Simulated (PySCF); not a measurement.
**C2H4O (SMILES [CH]OC) at ROMS2/aug-cc-pVDZ (density fitting with cc-pvtz-jkfit, max memory mb 1860)**

Aim: the energy of C2H4O. Input form: a Python script.

The results are computed with PySCF 2.14.0.

**1. The structure to begin with**

C2H4O has 7 atoms, charge 0, and is taken as a triplet. As SMILES, `[CH]OC`. The shape was relaxed beforehand at N12/6-31G. This is one conformer, not always the lowest.

Bond lengths: C1–O2 1.341 Å, O2–C3 1.463 Å, C1–H4 1.093 Å, C3–H5 1.089 Å, C3–H6 1.084 Å, C3–H7 1.090 Å. Angles: C1–O2–C3 120.4°, O2–C1–H4 123.3°, O2–C3–H5 110.0°, O2–C3–H6 105.8°, O2–C3–H7 110.2°, H5–C3–H6 110.4°, H5–C3–H7 109.9°, H6–C3–H7 110.4°.

**2. A single-point energy at ROMS2/aug-cc-pVDZ (density fitting with cc-pvtz-jkfit, max memory mb 1860)**

mol.xyz

```xyz
7

C     -1.466045    -0.366749    -0.808409
O     -0.849113     0.260788     0.203348
C      0.609798     0.369762     0.228785
H     -1.816298    -1.400510    -0.749739
H      0.959544     0.903588    -0.653158
H      0.849014     0.927459     1.126981
H      1.061444    -0.621892     0.265503
```

calc.py

```python
from pyscf import gto, dft

mol = gto.M(
    atom='mol.xyz',
    charge=0,
    max_memory=1860,
    spin=2,
    basis='aug-cc-pvdz',
    verbose=4,
)

myscf = dft.ROKS(mol)
myscf.xc = 'ms2'
myscf = myscf.density_fit(auxbasis='cc-pvtz-jkfit')
myscf.max_cycle = 100
myscf = myscf.newton()
myscf.kernel()

e_final = myscf.e_tot
print('Final energy', e_final)
```

Launch:

```
$ OMP_NUM_THREADS=1 python calc.py
```

The program printed:

```text
PySCF version 2.14.0

[INPUT] num. atoms = 7
[INPUT] num. electrons = 24
[INPUT] charge = 0
[INPUT] spin (= nelec alpha-beta = 2S) = 2
[INPUT] symmetry False subgroup None
[INPUT] Mole.unit = angstrom
[INPUT] Symbol           X                Y                Z      unit          X                Y                Z       unit  Magmom
[INPUT]  1 C     -1.466045000000  -0.366749000000  -0.808409000000 AA   -2.770423536288  -0.693055166458  -1.527671606634 Bohr   0.0
[INPUT]  2 O     -0.849113000000   0.260788000000   0.203348000000 AA   -1.604591018808   0.492817896573   0.384272027978 Bohr   0.0
[INPUT]  3 C      0.609798000000   0.369762000000   0.228785000000 AA    1.152351211308   0.698748911271   0.432340991409 Bohr   0.0
[INPUT]  4 H     -1.816298000000  -1.400510000000  -0.749739000000 AA   -3.432305780595  -2.646580334715  -1.416801374905 Bohr   0.0
[INPUT]  5 H      0.959544000000   0.903588000000  -0.653158000000 AA    1.813275364470   1.707533849443  -1.234289736069 Bohr   0.0
[INPUT]  6 H      0.849014000000   0.927459000000   1.126981000000 AA    1.604403935921   1.752643501763   2.129685437588 Bohr   0.0
[INPUT]  7 H      1.061444000000  -0.621892000000   0.265503000000 AA    2.005838456563  -1.175205559058   0.501727955250 Bohr   0.0

nuclear repulsion = 69.4753398562801
number of shells = 44
number of NR pGTOs = 149
number of NR cGTOs = 105
basis = aug-cc-pvdz
ecp = {}

******** <class 'pyscf.soscf.newton_ah.SecondOrderDFROKS'> ********
method = SecondOrderDFROKS
initial guess = minao
damping factor = 0
level_shift factor = 0
DIIS = <class 'pyscf.scf.diis.CDIIS'>
diis_start_cycle = 1
diis_space = 8
diis_damp = 0
SCF conv_tol = 1e-09
SCF conv_tol_grad = None
SCF max_cycles = 100
direct_scf = False
num. doubly occ = 11  num. singly occ = 2
XC library pyscf.dft.libxc version 7.0.0
    S. Lehtola, C. Steigemann, M. J.T. Oliveira, and M. A.L. Marques.,  SoftwareX 7, 1–5 (2018)
XC functionals = ms2
    J. P. Perdew, A. Ruzsinszky, G. I. Csonka, L. A. Constantin, and J. Sun.,  Phys. Rev. Lett. 103, 026403 (2009)
radial grids:
    Treutler-Ahlrichs [JCP 102, 346 (1995); DOI:10.1063/1.469408] (M4) radial grids

becke partition: Becke, JCP 88, 2547 (1988); DOI:10.1063/1.454033
pruning grids: <function nwchem_prune>
grids dens level: 3
symmetrized grids: False
atomic radii adjust function: <function treutler_atomic_radii_adjust>
small_rho_cutoff = 0
******** <class 'pyscf.df.df_jk.DFROKS'> Newton solver flags ********
SCF tol = 1e-09
conv_tol_grad = None
max. SCF cycles = 100
direct_scf = False
max_cycle_inner = 12
max_stepsize = 0.05
ah_start_tol = 1e+09
ah_level_shift = 0
ah_conv_tol = 1e-12
ah_lindep = 1e-14
ah_start_cycle = 1
ah_max_cycle = 40
ah_grad_trust_region = 2.5
kf_interval = 4
kf_trust_region = 5
canonicalization = True
Set conv_tol_grad to 3.16228e-05
tot grids = 81552
  HOMO = -0.162653121852741  LUMO = -0.0165932842414533  gap/eV = 3.97449
Initial guess E= -153.729444962272  |g|= 0.419031
macro= 0  E= -153.767688485863  delta_E= -0.0382435  |g|= 0.0302918  3 KF 9 JK
macro= 1  E= -153.767707922321  delta_E= -1.94365e-05  |g|= 3.66932e-05  3 KF 11 JK
macro= 2  E= -153.767707922321  delta_E= 8.52651e-14  |g|= 5.48658e-06  1 KF 2 JK
Canonicalize SCF orbitals
macro X = 3  E=-153.767707922321  |g|= 5.48658e-06  total 8 KF 26 JK
converged SCF energy = -153.767707922321
Final energy -153.7677079223205
```

Wall time 1.9 min (1 thread of Arm Neoverse V1, shared host); peak memory 0.6 GiB.

**3. What came out**

Level: ROMS2/aug-cc-pVDZ (density fitting with cc-pvtz-jkfit, max memory mb 1860).

| quantity | value |
| --- | --- |
| total energy | -153.76771 Eh |
| dipole moment | 1.91 D |
| ⟨S²⟩ | 2.000 |
